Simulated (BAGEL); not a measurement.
# B3LYP/6-31G(d) (density fitting with cc-pvqz-jkfit, spherical functions) run of C4H6 (SMILES C=C1CC1)

What is the energy change on altering one bond length of C4H6 at B3LYP/6-31G* (density fitting with cc-pvqz-jkfit, spherical functions)? 

The calculation is run with BAGEL 1.2.2.

2 further runs of the same task are left out: 2 set aside as unsound or not needed. Runs told in other sessions of the task aren't counted.

**The experiment to reproduce.**

From NIST CCCBDB, for the gas: dipole moment 0.4 D.

The runs below are set against these values where they give the same quantity.

## (1) The structure to begin with

C4H6 has 10 atoms, charge 0, and is taken as a singlet. SMILES: `C=C1CC1`. The coordinates come from a PBE0-D4/def2-TZVP relaxation.

Bond lengths: C1–C2 1.314 Å, C2–C3 1.458 Å, C2–C4 1.458 Å, C3–C4 1.528 Å, C1–H5 1.085 Å, C1–H6 1.085 Å, C3–H7 1.085 Å, C3–H8 1.085 Å, C4–H9 1.085 Å, C4–H10 1.085 Å. Some angles: C1–C2–C3 148.4°, C1–C2–C4 148.4°, C3–C2–C4 63.2°, C2–C3–C4 58.4°, C2–C4–C3 58.4°, C2–C1–H5 121.2°, C2–C1–H6 121.2°, C2–C3–H7 118.7°, C2–C3–H8 118.7°, C4–C3–H7 117.7°.

## (2) The energy at B3LYP/6-31G(d) (density fitting with cc-pvqz-jkfit, spherical functions)

Input file input.json:

```json
{ "bagel": [

{
  "title": "molecule",
  "basis": "6-31gs.json",
  "df_basis": "cc-pvqz-jkfit",
  "angstrom": true,
  "geometry": [
    { "atom": "C", "xyz": [   -1.246550,    0.749310,   -0.827290 ] },
    { "atom": "C", "xyz": [   -0.267200,    0.160900,   -0.177320 ] },
    { "atom": "C", "xyz": [    0.559730,   -1.024530,    0.014480 ] },
    { "atom": "C", "xyz": [    0.756050,    0.233700,    0.858730 ] },
    { "atom": "H", "xyz": [   -1.784520,    0.237140,   -1.617880 ] },
    { "atom": "H", "xyz": [   -1.546990,    1.765000,   -0.593050 ] },
    { "atom": "H", "xyz": [    0.122140,   -1.892780,    0.496620 ] },
    { "atom": "H", "xyz": [    1.316520,   -1.257730,   -0.727620 ] },
    { "atom": "H", "xyz": [    1.642590,    0.831980,    0.674530 ] },
    { "atom": "H", "xyz": [    0.448240,    0.197000,    1.898790 ] }
  ]
},
{ "title": "ks", "xc_func": "b3lyp" },
{ "title": "print", "file": "orbitals.molden", "orbitals": true }

]}
```

The basis set 6-31G* is read from a file made from the Basis Set Exchange's data (not shown).

Launch:

```
BAGEL_NUM_THREADS=1 BAGEL input.json > input.out
```

The log of the run:

```text
* using 1 threads per process

  ===============================================================
  ===============================================================

  *** Geometry ***

  { "atom" : "C", "xyz" : [     -2.355638,      1.415991,     -1.563352 ] },
  { "atom" : "C", "xyz" : [     -0.504935,      0.304057,     -0.335086 ] },
  { "atom" : "C", "xyz" : [      1.057736,     -1.936081,      0.027363 ] },
  { "atom" : "C", "xyz" : [      1.428727,      0.441629,      1.622765 ] },
  { "atom" : "H", "xyz" : [     -3.372254,      0.448130,     -3.057350 ] },
  { "atom" : "H", "xyz" : [     -2.923387,      3.335367,     -1.120702 ] },
  { "atom" : "H", "xyz" : [      0.230811,     -3.576836,      0.938476 ] },
  { "atom" : "H", "xyz" : [      2.487862,     -2.376765,     -1.375003 ] },
  { "atom" : "H", "xyz" : [      3.104045,      1.572214,      1.274677 ] },
  { "atom" : "H", "xyz" : [      0.847051,      0.372276,      3.588193 ] },

  Number of auxiliary basis functions:      730

  Since a DF basis is specified, we compute 2- and 3-index integrals:
    o Being stored without compression. Storage requirement is 0.027 GB

  Number of basis functions:       68
  Number of electrons      :       30

    * METHOD: MOLECULE                             0.56

  *** Kohn-Sham DFT ***

    * Removing 18942 points whose weight is below 1.00e-10
    * Grid points: 130118

  === Nuclear Repulsion ===
   109.8413280263

       - DIIS with orbital gradients will be used.

  === KS iteration (b3lyp / 6-31gs.json) ===
      0       -122.75698032          0.19065169           0.33
      1       -126.76681753          0.16550113           0.31
      2       -123.37222377          0.20215287           0.31
      3       -151.36725864          0.11172047           0.31
      4       -155.66602234          0.02827021           0.31
      5       -155.55198580          0.03629612           0.31
      6       -155.75671818          0.02568494           0.31
      7       -155.93226491          0.00968350           0.31
      8       -155.95896698          0.00081966           0.31
      9       -155.95916195          0.00044195           0.31
     10       -155.95923315          0.00008413           0.31
     11       -155.95923543          0.00000823           0.31
     12       -155.95923545          0.00000343           0.31
     13       -155.95923545          0.00000061           0.31
     14       -155.95923545          0.00000018           0.31
     15       -155.95923545          0.00000005           0.31
     16       -155.95923545          0.00000003           0.31
     17       -155.95923545          0.00000001           0.31
    * SCF iteration converged.

    * Permanent dipole moment:
           (   -0.121591,     0.073134,    -0.080787) a.u.

    * METHOD: KS                                   6.27

    * METHOD: PRINT                                0.01

  ===============================================================
```

Run time: 7.2 s. Hardware: 1 thread of Arm Neoverse V1, shared host; peak memory 0.41 GiB.

## (3) The distorted shape at the same level

Input file job.json:

```json
{ "bagel" : [

{
  "title" : "molecule",
  "basis" : "6-31gs.json",
  "df_basis" : "cc-pvqz-jkfit",
  "angstrom" : true,
  "geometry" : [
    { "atom" : "C", "xyz" : [      -1.115291,       1.009748,      -0.971912 ] },
    { "atom" : "C", "xyz" : [      -0.135941,       0.421338,      -0.321942 ] },
    { "atom" : "C", "xyz" : [       0.690989,      -0.764092,      -0.130142 ] },
    { "atom" : "C", "xyz" : [       0.887309,       0.494138,       0.714108 ] },
    { "atom" : "H", "xyz" : [      -1.653261,       0.497578,      -1.762502 ] },
    { "atom" : "H", "xyz" : [      -1.415731,       2.025438,      -0.737672 ] },
    { "atom" : "H", "xyz" : [       0.122140,      -1.892780,       0.496620 ] },
    { "atom" : "H", "xyz" : [       1.447779,      -0.997292,      -0.872242 ] },
    { "atom" : "H", "xyz" : [       1.773849,       1.092418,       0.529908 ] },
    { "atom" : "H", "xyz" : [       0.579499,       0.457438,       1.754168 ] }
  ]
},

{
  "title" : "ks",
  "xc_func" : "b3lyp"
},

{
  "title" : "print",
  "file" : "orbitals.molden",
  "orbitals" : true
}

]}
```

The basis set 6-31G* is read from a file made from the Basis Set Exchange's data (not shown).

Launch:

```
BAGEL_NUM_THREADS=1 BAGEL job.json > job.out
```

The log of the run:

```text
* using 1 threads per process

  ===============================================================
  ===============================================================

  *** Geometry ***

  { "atom" : "C", "xyz" : [     -2.107595,      1.908147,     -1.836647 ] },
  { "atom" : "C", "xyz" : [     -0.256891,      0.796213,     -0.608382 ] },
  { "atom" : "C", "xyz" : [      1.305780,     -1.443925,     -0.245933 ] },
  { "atom" : "C", "xyz" : [      1.676771,      0.933785,      1.349469 ] },
  { "atom" : "H", "xyz" : [     -3.124211,      0.940286,     -3.330646 ] },
  { "atom" : "H", "xyz" : [     -2.675344,      3.827523,     -1.393998 ] },
  { "atom" : "H", "xyz" : [      0.230811,     -3.576836,      0.938476 ] },
  { "atom" : "H", "xyz" : [      2.735906,     -1.884609,     -1.648298 ] },
  { "atom" : "H", "xyz" : [      3.352089,      2.064371,      1.001381 ] },
  { "atom" : "H", "xyz" : [      1.095094,      0.864433,      3.314897 ] },

  Number of auxiliary basis functions:      730

  Since a DF basis is specified, we compute 2- and 3-index integrals:
    o Being stored without compression. Storage requirement is 0.027 GB

  Number of basis functions:       68
  Number of electrons      :       30

    * METHOD: MOLECULE                             0.53

  *** Kohn-Sham DFT ***

    * Removing 18562 points whose weight is below 1.00e-10
    * Grid points: 130498

  === Nuclear Repulsion ===
   108.7146921155

       - DIIS with orbital gradients will be used.

  === KS iteration (b3lyp / 6-31gs.json) ===
      0       -122.57061016          0.18951810           0.32
      1       -126.70167742          0.16333054           0.31
      2       -122.71722045          0.20015068           0.31
      3       -151.17467745          0.11319973           0.31
      4       -155.55453662          0.03218516           0.31
      5       -155.40536434          0.04066531           0.31
      6       -155.58687535          0.03289543           0.31
      7       -155.88552597          0.01090421           0.34
      8       -155.91503564          0.00455650           0.32
      9       -155.92262266          0.00036209           0.31
     10       -155.92265301          0.00015455           0.31
     11       -155.92265999          0.00004941           0.31
     12       -155.92266078          0.00001300           0.31
     13       -155.92266083          0.00000577           0.31
     14       -155.92266083          0.00000147           0.31
     15       -155.92266084          0.00000054           0.31
     16       -155.92266084          0.00000013           0.31
     17       -155.92266084          0.00000006           0.31
     18       -155.92266084          0.00000002           0.31
     19       -155.92266084          0.00000000           0.33
    * SCF iteration converged.

    * Permanent dipole moment:
           (   -0.130703,    -0.055858,    -0.036600) a.u.

    * METHOD: KS                                   6.97

    * METHOD: PRINT                                0.01

  ===============================================================
```

Run time: 7.8 s. Hardware: 1 thread of Arm Neoverse V1, shared host; peak memory 0.41 GiB.

## (4) Summary of results

Level: B3LYP/6-31G* (density fitting with cc-pvqz-jkfit, spherical functions).

| quantity | value |
| --- | --- |
| first shape: total energy | -155.95924 Eh |
| first shape: dipole moment | 0.42 D |
| first shape: HOMO energy | -6.87 eV |
| first shape: LUMO energy | 0.46 eV |
| first shape: HOMO–LUMO gap | 7.33 eV |
| distorted shape: total energy | -155.92266 Eh |
| distorted shape: dipole moment | 0.37 D |
| distorted shape: HOMO energy | -6.91 eV |
| distorted shape: LUMO energy | -0.04 eV |
| distorted shape: HOMO–LUMO gap | 6.87 eV |
| energy change with the C3–H7 bond stretched from 1.085 to 1.411 Å | 0.995 eV |

In words: With the C3–H7 bond stretched from 1.085 to 1.411 Å the energy rises by 1.00 eV (96.0 kJ/mol). The first shape isn't relaxed at this level, so the change isn't measured from a minimum. Experiment gives 0.40 D for the dipole moment (NIST CCCBDB), so the computed value is 0.02 D (4 %) too high.
